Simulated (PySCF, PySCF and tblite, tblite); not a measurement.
# C₄H₇N: conformers and averaged spectra, part 2 of 2

PySCF and tblite. Atoms count from 0.

## Step 9: Couplings, conformer 1: B3LYP/pcJ-1

Job settings and geometry (Å):

```
{"job": {"xc": "B3LYP", "basis": "pcJ-1", "kind": "j"}, "charge": 0, "multiplicity": 1}
C     -1.155754     0.821261     0.079012
C     -0.511756    -0.534626     0.313722
C      0.819118    -0.713187    -0.424523
C      1.836357     0.241677     0.001371
N      2.623290     1.011300     0.358377
H     -1.371039     0.982503    -0.989049
H     -0.498811     1.638561     0.414375
H     -2.104713     0.908150     0.627788
H     -0.344440    -0.694032     1.391180
H     -1.185767    -1.340496    -0.017861
H      0.676001    -0.593870    -1.511693
H      1.218711    -1.727927    -0.268726
```

The program printed:

```text
coarse grid: 9752 points
cycle   1  E = -211.2935189340  dE =  3.282e-01  |g| = 5.013e-01  |ddm| = 2.695e+00
cycle   2  E = -211.1231518619  dE =  1.704e-01  |g| = 1.017e+00  |ddm| = 1.170e+00
cycle   3  E = -211.3483542969  dE = -2.252e-01  |g| = 1.823e-01  |ddm| = 7.916e-01
cycle   4  E = -211.3555928734  dE = -7.239e-03  |g| = 5.018e-02  |ddm| = 1.441e-01
cycle   5  E = -211.3561558770  dE = -5.630e-04  |g| = 9.943e-03  |ddm| = 4.357e-02
cycle   6  E = -211.3561785789  dE = -2.270e-05  |g| = 1.980e-03  |ddm| = 9.584e-03
cycle   7  E = -211.3561794096  dE = -8.307e-07  |g| = 5.478e-04  |ddm| = 1.870e-03
final grid: 93432 points
cycle   8  E = -211.3974248633  dE = -8.052e-05  |g| = 5.220e-03  |ddm| = 1.671e-02
cycle   9  E = -211.3974220648  dE =  2.799e-06  |g| = 6.049e-03  |ddm| = 7.888e-03
cycle  10  E = -211.3974311355  dE = -9.071e-06  |g| = 7.064e-04  |ddm| = 4.464e-03
cycle  11  E = -211.3974310608  dE =  7.463e-08  |g| = 9.440e-04  |ddm| = 1.063e-03
cycle  12  E = -211.3974312416  dE = -1.808e-07  |g| = 1.250e-04  |ddm| = 5.921e-04
cycle  13  E = -211.3974312452  dE = -3.605e-09  |g| = 1.771e-05  |ddm| = 9.719e-05
cycle  14  E = -211.3974312453  dE = -6.247e-11  |g| = 5.705e-06  |ddm| = 1.468e-05
converged SCF energy = -211.3974312453

Indirect spin-spin couplings (Hz)
  i      j    bonds     total        FC       PSO       DSO        SD
  0 C    1 C    1     37.346    37.555    -0.377     0.168         -
  0 C    2 C    2     -1.091    -0.893    -0.198    -0.000         -
  0 C    3 C    3      1.411     1.410    -0.029     0.030         -
  0 C    5 H    1    131.330   129.496     1.233     0.602         -
  0 C    6 H    1    134.665   132.951     1.098     0.616         -
  0 C    7 H    1    134.046   132.260     1.220     0.566         -
  0 C    8 H    2     -3.153    -3.146     0.218    -0.224         -
  0 C    9 H    2     -3.619    -3.594     0.216    -0.240         -
  0 C   10 H    3      3.000     2.987     0.030    -0.017         -
  0 C   11 H    3      9.927     9.973     0.411    -0.457         -
  1 C    2 C    1     34.952    34.948    -0.198     0.202         -
  1 C    3 C    2     -2.617    -2.539    -0.114     0.036         -
  1 C    4 N    3     -0.598    -0.617     0.028     0.030    -0.039
  1 C    5 H    2     -3.930    -3.926     0.201    -0.204         -
  1 C    6 H    2     -4.277    -4.295     0.203    -0.185         -
  1 C    7 H    2     -2.262    -2.267     0.220    -0.215         -
  1 C    8 H    1    135.612   133.991     0.824     0.798         -
  1 C    9 H    1    134.477   132.805     0.892     0.780         -
  1 C   10 H    2     -4.732    -4.811     0.231    -0.153         -
  1 C   11 H    2     -3.949    -3.990     0.211    -0.170         -
  2 C    3 C    1     65.052    66.622    -1.805     0.235         -
  2 C    4 N    2      3.444     3.075     0.412     0.068    -0.111
  2 C    5 H    3      3.020     3.035    -0.022     0.007         -
  2 C    6 H    3      3.317     3.331    -0.001    -0.014         -
  2 C    7 H    3     13.966    14.004     0.387    -0.425         -
  2 C    8 H    2     -3.917    -3.913     0.116    -0.120         -
  2 C    9 H    2     -2.018    -2.010     0.094    -0.102         -
  2 C   10 H    1    138.170   136.527     0.822     0.821         -
  2 C   11 H    1    139.302   137.663     0.843     0.796         -
  3 C    4 N    1    -18.671   -11.885    -0.117    -0.002    -6.667
  3 C    6 H    4     -0.182    -0.236    -0.301     0.355         -
  3 C    7 H    4     -0.313    -0.319     0.247    -0.241         -
  3 C    8 H    3      3.379     3.323    -0.062     0.117         -
  3 C    9 H    3     13.881    13.834     0.424    -0.377         -
  3 C   10 H    2     -9.686    -9.637    -0.024    -0.025         -
  3 C   11 H    2    -10.065   -10.013    -0.012    -0.040         -
  4 N    9 H    4     -0.442    -0.389    -0.253     0.177     0.022
  4 N   10 H    3     -1.604    -1.437    -0.408     0.206     0.036
  4 N   11 H    3     -1.623    -1.455    -0.413     0.209     0.037
  5 H    6 H    2    -13.787   -13.871     2.519    -2.436         -
  5 H    7 H    2    -14.491   -14.557     2.667    -2.601         -
  5 H    8 H    3     16.561    16.666     2.748    -2.853         -
  5 H    9 H    3      4.475     4.595     0.491    -0.612         -
  5 H   10 H    4     -0.252    -0.279    -1.110     1.137         -
  5 H   11 H    4     -0.410    -0.333     1.447    -1.525         -
  6 H    7 H    2    -14.830   -14.901     2.619    -2.548         -
  6 H    8 H    3      4.155     4.267     0.444    -0.556         -
  6 H    9 H    3     17.005    17.111     2.743    -2.849         -
  6 H   10 H    4     -0.361    -0.252     0.498    -0.608         -
  6 H   11 H    4     -0.582    -0.490     1.590    -1.682         -
  7 H    8 H    3      3.823     3.939     0.404    -0.520         -
  7 H    9 H    3      3.619     3.745     0.488    -0.614         -
  7 H   10 H    4     -0.356    -0.277     1.451    -1.530         -
  7 H   11 H    4      1.969     2.012     1.660    -1.703         -
  8 H    9 H    2    -15.187   -15.289     2.234    -2.132         -
  8 H   10 H    3     15.628    15.705     2.732    -2.809         -
  8 H   11 H    3      3.470     3.560     0.330    -0.420         -
  9 H   10 H    3      4.215     4.298     0.369    -0.452         -
  9 H   11 H    3      4.518     4.601     0.167    -0.250         -
 10 H   11 H    2    -19.036   -19.125     2.245    -2.156         -
```

Run time: 31 s. Hardware: 1 thread of Arm Neoverse V1, shared host; peak memory 0.79 GiB.

This run: HOMO -9.01 eV, LUMO 0.30 eV; dipole 4.03 D.

## Step 10: Couplings, conformer 2: B3LYP/pcJ-1

Job settings and geometry (Å):

```
{"job": {"xc": "B3LYP", "basis": "pcJ-1", "kind": "j"}, "charge": 0, "multiplicity": 1}
C     -1.585024     0.153367     0.477128
C     -0.128889     0.570363     0.365679
C      0.779520    -0.608569     0.006686
C      2.183922    -0.235608    -0.106379
N      3.293536     0.082273    -0.189533
H     -1.956956    -0.266686    -0.471024
H     -2.223619     1.011190     0.733918
H     -1.725646    -0.612009     1.257092
H     -0.013426     1.356172    -0.398255
H      0.216537     1.012081     1.314184
H      0.465216    -1.059343    -0.949754
H      0.696027    -1.403916     0.766256
```

The program printed:

```text
coarse grid: 9752 points
cycle   1  E = -211.2930803855  dE =  3.274e-01  |g| = 5.014e-01  |ddm| = 2.732e+00
cycle   2  E = -211.1191749925  dE =  1.739e-01  |g| = 1.027e+00  |ddm| = 1.208e+00
cycle   3  E = -211.3480973123  dE = -2.289e-01  |g| = 1.770e-01  |ddm| = 8.225e-01
cycle   4  E = -211.3549442193  dE = -6.847e-03  |g| = 4.973e-02  |ddm| = 1.409e-01
cycle   5  E = -211.3554973505  dE = -5.531e-04  |g| = 1.172e-02  |ddm| = 4.693e-02
cycle   6  E = -211.3555304096  dE = -3.306e-05  |g| = 1.432e-03  |ddm| = 1.120e-02
cycle   7  E = -211.3555308058  dE = -3.962e-07  |g| = 5.196e-04  |ddm| = 1.281e-03
final grid: 93432 points
cycle   8  E = -211.3974403148  dE = -8.052e-05  |g| = 5.275e-03  |ddm| = 1.560e-02
cycle   9  E = -211.3974368573  dE =  3.458e-06  |g| = 6.339e-03  |ddm| = 8.273e-03
cycle  10  E = -211.3974467126  dE = -9.855e-06  |g| = 1.191e-03  |ddm| = 4.712e-03
cycle  11  E = -211.3974467768  dE = -6.416e-08  |g| = 1.078e-03  |ddm| = 1.458e-03
cycle  12  E = -211.3974470117  dE = -2.349e-07  |g| = 1.347e-04  |ddm| = 6.674e-04
cycle  13  E = -211.3974470160  dE = -4.294e-09  |g| = 1.576e-05  |ddm| = 1.138e-04
cycle  14  E = -211.3974470160  dE = -4.570e-11  |g| = 6.519e-06  |ddm| = 1.381e-05
converged SCF energy = -211.3974470160

Indirect spin-spin couplings (Hz)
  i      j    bonds     total        FC       PSO       DSO        SD
  0 C    1 C    1     36.860    37.058    -0.362     0.164         -
  0 C    2 C    2      0.987     1.166    -0.183     0.005         -
  0 C    3 C    3      7.830     7.813     0.068    -0.051         -
  0 C    5 H    1    131.786   129.981     1.228     0.577         -
  0 C    6 H    1    134.856   133.112     1.197     0.547         -
  0 C    7 H    1    131.770   129.965     1.228     0.577         -
  0 C    8 H    2     -3.493    -3.479     0.225    -0.240         -
  0 C    9 H    2     -3.483    -3.469     0.226    -0.240         -
  0 C   10 H    3      2.636     2.641     0.004    -0.009         -
  0 C   11 H    3      2.635     2.640     0.005    -0.010         -
  1 C    2 C    1     35.486    35.513    -0.230     0.203         -
  1 C    3 C    2     -1.972    -1.921    -0.085     0.034         -
  1 C    4 N    3     -0.626    -0.665     0.024     0.029    -0.015
  1 C    5 H    2     -4.034    -4.046     0.228    -0.216         -
  1 C    6 H    2     -2.272    -2.285     0.234    -0.221         -
  1 C    7 H    2     -4.035    -4.047     0.228    -0.216         -
  1 C    8 H    1    136.054   134.436     0.819     0.799         -
  1 C    9 H    1    136.128   134.511     0.817     0.799         -
  1 C   10 H    2     -4.798    -4.874     0.228    -0.152         -
  1 C   11 H    2     -4.801    -4.877     0.228    -0.152         -
  2 C    3 C    1     66.219    67.762    -1.773     0.231         -
  2 C    4 N    2      3.381     3.013     0.411     0.069    -0.112
  2 C    5 H    3      3.438     3.444    -0.031     0.024         -
  2 C    6 H    3     15.669    15.693     0.394    -0.418         -
  2 C    7 H    3      3.410     3.417    -0.030     0.024         -
  2 C    8 H    2     -3.865    -3.860     0.117    -0.122         -
  2 C    9 H    2     -3.854    -3.849     0.118    -0.122         -
  2 C   10 H    1    138.178   136.537     0.817     0.824         -
  2 C   11 H    1    138.098   136.456     0.818     0.825         -
  3 C    4 N    1    -18.769   -11.913    -0.164     0.000    -6.692
  3 C    5 H    4     -0.298    -0.331     0.201    -0.168         -
  3 C    6 H    4      2.365     2.340     0.266    -0.242         -
  3 C    7 H    4     -0.301    -0.333     0.201    -0.168         -
  3 C    8 H    3      2.652     2.597    -0.077     0.131         -
  3 C    9 H    3      2.646     2.591    -0.077     0.131         -
  3 C   10 H    2     -9.909    -9.862    -0.005    -0.041         -
  3 C   11 H    2     -9.935    -9.889    -0.006    -0.041         -
  4 N   10 H    3     -1.599    -1.434    -0.409     0.207     0.037
  4 N   11 H    3     -1.596    -1.432    -0.407     0.207     0.036
  5 H    6 H    2    -14.643   -14.706     2.699    -2.637         -
  5 H    7 H    2    -13.524   -13.602     2.626    -2.549         -
  5 H    8 H    3      4.295     4.413     0.512    -0.630         -
  5 H    9 H    3     16.815    16.923     2.765    -2.873         -
  5 H   10 H    4     -0.234    -0.267    -1.159     1.192         -
  5 H   11 H    4     -0.332    -0.237     0.469    -0.564         -
  6 H    7 H    2    -14.637   -14.699     2.699    -2.637         -
  6 H    8 H    3      3.814     3.935     0.446    -0.567         -
  6 H    9 H    3      3.784     3.905     0.450    -0.571         -
  6 H   10 H    4     -0.327    -0.249     1.448    -1.527         -
  6 H   11 H    4     -0.328    -0.250     1.450    -1.528         -
  7 H    8 H    3     16.818    16.926     2.764    -2.873         -
  7 H    9 H    3      4.322     4.440     0.509    -0.627         -
  7 H   10 H    4     -0.332    -0.237     0.471    -0.567         -
  7 H   11 H    4     -0.232    -0.265    -1.156     1.189         -
  8 H    9 H    2    -15.166   -15.277     2.153    -2.042         -
  8 H   10 H    3      4.520     4.608     0.397    -0.485         -
  8 H   11 H    3     15.671    15.749     2.738    -2.816         -
  9 H   10 H    3     15.657    15.735     2.738    -2.816         -
  9 H   11 H    3      4.520     4.608     0.397    -0.485         -
 10 H   11 H    2    -18.919   -19.022     2.151    -2.048         -
```

Wall time 30 s (1 thread of Arm Neoverse V1, shared host); peak memory 0.8 GiB.

This run: HOMO -9.02 eV, LUMO 0.41 eV; dipole 4.17 D.

## Step 11: Averages: properties at WP04/pcSseg-2

Job settings and geometry (Å):

```
{"job": {"study": "conf", "smiles": "CCCC#N", "search": {"seed": 2848, "n_embed": 90, "ff_keep": 14, "window": 3.0, "nmax": 8, "temps": [200, 250, 298.15, 350, 400], "t_ref": 298.15, "order": 0.002, "geom": true}, "level": {"nmr": {"xc": "WP04", "basis": "pcSseg-2"}, "sp": {"xc": "B3LYP", "basis": "def2-TZVP"}, "j": {"xc": "B3LYP", "basis": "pcJ-1", "top": 4}}, "kind": "conf"}, "charge": 0, "multiplicity": 1}
C     -1.155754     0.821261     0.079012
C     -0.511756    -0.534626     0.313722
C      0.819118    -0.713187    -0.424523
C      1.836357     0.241677     0.001371
N      2.623290     1.011300     0.358377
H     -1.371039     0.982503    -0.989049
H     -0.498811     1.638561     0.414375
H     -2.104713     0.908150     0.627788
H     -0.344440    -0.694032     1.391180
H     -1.185767    -1.340496    -0.017861
H      0.676001    -0.593870    -1.511693
H      1.218711    -1.727927    -0.268726
```

The program printed:

```text
conformer  sym    E(xTB)   E(DFT)   G(298.15 K)  weight  dipole/D
    1     C1      0.000    0.000    0.000   0.7300    4.095
    2     Cs      0.021    0.223    0.589   0.2700    4.241

mean shielding (ppm) by class
class atoms           200 K      250 K   298.15 K      350 K      400 K
  0 C  0            155.591    155.566    155.549    155.536    155.527
  1 C  1            145.606    145.588    145.577    145.568    145.562
  2 C  2            149.263     149.26    149.258    149.256    149.255
  3 C  3             49.449      49.45      49.45     49.451     49.451
  4 N  4            -43.022    -42.984    -42.959     -42.94    -42.927
  5 H  5,6,7         30.517     30.521     30.523     30.524     30.526
  6 H  8,9           30.059     30.057     30.055     30.054     30.053
  7 H  10,11         29.489     29.491     29.493     29.494     29.495
```

The search (ETKDG and KDG, MMFF94s, GFN2-xTB) embedded 90 structures, kept 2 distinct ones after the force field and 2 after xTB; 2 were carried on (window 3.0 kcal/mol at the search's own energies). Energies: B3LYP/def2-TZVP with D3(BJ).

The conformers at 298 K:

| no. | group | mirror pair | ΔE xTB | ΔE DFT | ΔG | weight (%) | μ (D) | C0–C1–C2–C3 (°) | A, B, C (GHz) |
| --- | --- | --- | --- | --- | --- | --- | --- | --- | --- |
| 1 | C1 | yes | 0.00 | 0.00 | 0.00 | 73.0 | 4.09 | 62 | 10.19, 3.24, 2.69 |
| 2 | Cs | no | 0.02 | 0.22 | 0.59 | 27.0 | 4.24 | -180 | 23.99, 2.26, 2.15 |

Energies in kcal/mol. ΔG holds xTB vibrations and rotation, symmetry numbers and mirror pairs.

Weights (%) by temperature:

| no. | 200 K | 250 K | 298 K | 350 K | 400 K |
| --- | --- | --- | --- | --- | --- |
| 1 | 75.8 | 74.1 | 73.0 | 72.2 | 71.6 |
| 2 | 24.2 | 25.9 | 27.0 | 27.8 | 28.4 |

How the weights hang on the way they are made:

| scheme | 1 | 2 | mean μ (D) |
| --- | --- | --- | --- |
| DFT free energy | 73 | 27 | 4.13 |
| DFT energy, symmetry counted | 74 | 26 | 4.13 |
| DFT energy alone | 59 | 41 | 4.15 |
| xTB energy, symmetry counted | 67 | 33 | 4.14 |
| xTB free energy | 66 | 34 | 4.14 |
| lowest conformer only | 100 | 0 | 4.09 |
| equal weights | 50 | 50 | 4.17 |

Shifts against references run at the same level (13C TMS 172.1, 15N NH3 244.7, 1H TMS 31.61 ppm of shielding), by class of atoms, at 298 K:

| atoms | environment | no. 1 | no. 2 | average | measured |
| --- | --- | --- | --- | --- | --- |
| C3 | nitrile carbon | 122.7 | 122.6 | 122.7 | – |
| C1 | sp3 CH2 | 26.2 | 27.3 | 26.5 | 19.0 |
| C2 | sp3 CH2 α to a nitrile | 22.8 | 23.0 | 22.8 | 19.3 |
| C0 | methyl carbon | 16.1 | 17.7 | 16.6 | 13.3 |
| H10, H11 | hydrogen on an sp3 CH2 α to a nitrile | 2.16 | 2.02 | 2.12 | 2.34 |
| H8, H9 | hydrogen on an sp3 CH2 | 1.52 | 1.66 | 1.56 | 1.70 |
| H5, H6, H7 | hydrogen on a methyl carbon | 1.14 | 0.95 | 1.09 | 1.08 |
| N4 | nitrile nitrogen | 288.3 | 286.1 | 287.7 | – |

Measured: solution, not stated per compound (mostly CDCl3 or CCl4); Pretsch, Buehlmann, Badertscher, Structure Determination of Organic Compounds, 4th ed. (2009).


| pair | bonds | no. 1 | no. 2 | average |
| --- | --- | --- | --- | --- |
| C2–H10 | 1 | 138.7 | 138.1 | 138.6 |
| C1–H8 | 1 | 135.0 | 136.1 | 135.3 |
| C0–H5 | 1 | 133.3 | 132.8 | 133.2 |
| C2–C3 | 1 | 65.0 | 66.2 | 65.4 |
| C0–C1 | 1 | 37.4 | 36.9 | 37.2 |
| C1–C2 | 1 | 35.0 | 35.5 | 35.1 |
| C3–N4 | 1 | -18.7 | -18.8 | -18.7 |
| H10–H11 | 2 | -19.0 | -18.9 | -19.0 |
| H8–H9 | 2 | -15.2 | -15.2 | -15.2 |
| H5–H6 | 2 | -14.4 | -14.3 | -14.3 |
| C3–H10 | 2 | -9.9 | -9.9 | -9.9 |
| C1–H10 | 2 | -4.3 | -4.8 | -4.5 |
| C1–H5 | 2 | -3.5 | -3.5 | -3.5 |
| C2–N4 | 2 | 3.4 | 3.4 | 3.4 |
| C0–H8 | 2 | -3.4 | -3.5 | -3.4 |
| H8–H10 | 3 | 10.1 | 4.5 | 8.6 |
| H5–H8 | 3 | 8.3 | 8.3 | 8.3 |
| H8–H11 | 3 | 3.8 | 15.7 | 7.0 |
| C3–H8 | 3 | 8.6 | 2.6 | 7.0 |
| C2–H5 | 3 | 6.8 | 7.5 | 7.0 |
| C0–H10 | 3 | 6.5 | 2.6 | 5.4 |
| N4–H10 | 3 | -1.6 | -1.6 | -1.6 |
| C1–N4 | 3 | -0.6 | -0.6 | -0.6 |

Effective distances for nuclear Overhauser effects, ⟨r⁻⁶⟩^(−1/6) as a mean over all pairs of two classes, so longer than the nearest pair where a class holds remote atoms (Å): H8···H10 2.60; H5···H8 2.63; H5···H10 3.14.

## Step 12: Results

What follows sums up all 2 parts.

| quantity | value |
| --- | --- |
| conformers | 2; the first in weight is no. 1 (C1), 73 % at 298 K |
| root-mean-square dipole | 4.13 D |
| averaged 13C shifts (WP04/pcSseg-2) | 122.7, 26.5, 22.8, 16.6 ppm |
| averaged 1H shifts (WP04/pcSseg-2) | 2.12, 1.56, 1.09 ppm |

At 298 K conformer 1 holds 73 % of the ensemble (76 % at 200 K, 72 % at 400 K). Among conformers over 5 %, H5, H6, H7 differ by 0.20 ppm, while the average moves by 0.01 ppm from 200 to 400 K. Against 3 measured 13C shifts the average misses by 4.8 ppm, the leading conformer alone by 4.5 ppm. Against 3 measured 1H shifts the average misses by 0.12 ppm, the leading conformer alone by 0.14 ppm. Vibration and solvent are missing from the shifts, so part of that gap is not the functional's. Among vicinal couplings, H8–H11 differs most between the conformers listed (3.8 for no. 1, 15.7 for no. 2; average 7.0 Hz).
